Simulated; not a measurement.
# How well does each level of theory give the band gap of 2H-SiC?

Reference value: 3.33 eV (measured, temperature not stated, no zero-point or thermal correction; as tabulated in Deguchi et al. (2016), arXiv:1512.06930).

### Question
Which of these levels comes closest to the reference?
A) LDA
B) dielectric-dependent PBE hybrid
C) PBE
D) PBEsol-D3(BJ)

### Answer
B, dielectric-dependent PBE hybrid

```json
[
 {"level (code)": "LDA", "value (eV)": "2.14 (indirect)", "cell (Å³/atom)": "10.34", "difference (eV)": "-1.19"},
 {"level (code)": "PBE", "value (eV)": "2.25 (indirect)", "cell (Å³/atom)": "10.34", "difference (eV)": "-1.08"},
 {"level (code)": "PBEsol-D3(BJ)", "value (eV)": "2.09 (indirect)", "cell (Å³/atom)": "10.16", "difference (eV)": "-1.24"},
 {"level (code)": "dielectric-dependent PBE hybrid", "value (eV)": "3.15 (indirect)", "cell (Å³/atom)": "10.34", "difference (eV)": "-0.18"}
]
```

Of the ranked levels dielectric-dependent PBE hybrid (-0.18 eV) comes nearest. Among them PBEsol-D3(BJ) (-1.24 eV) misses by most. Of the ranked levels only dielectric-dependent PBE hybrid lands within 0.5 eV.

Semilocal Kohn–Sham gaps run low as a rule, and all computed gaps are for a static lattice, while measured ones hold electron–phonon shifts unless said otherwise.  The dielectric-dependent PBE hybrid took an exact-exchange fraction of 0.142 (1/ε∞ as computed). Dielectric-dependent PBE hybrid: the gap is read on the k mesh or supercell of the run alone and can be too large. Values are at the measured cell; PBEsol-D3(BJ) at the level's own relaxed cell. Cutoffs and k meshes differ between the levels. The program's density-functional and Hartree–Fock values are scalar-relativistic unless marked +SOC, with PAW data made under PBE.

Differences are worked out from the printed values.
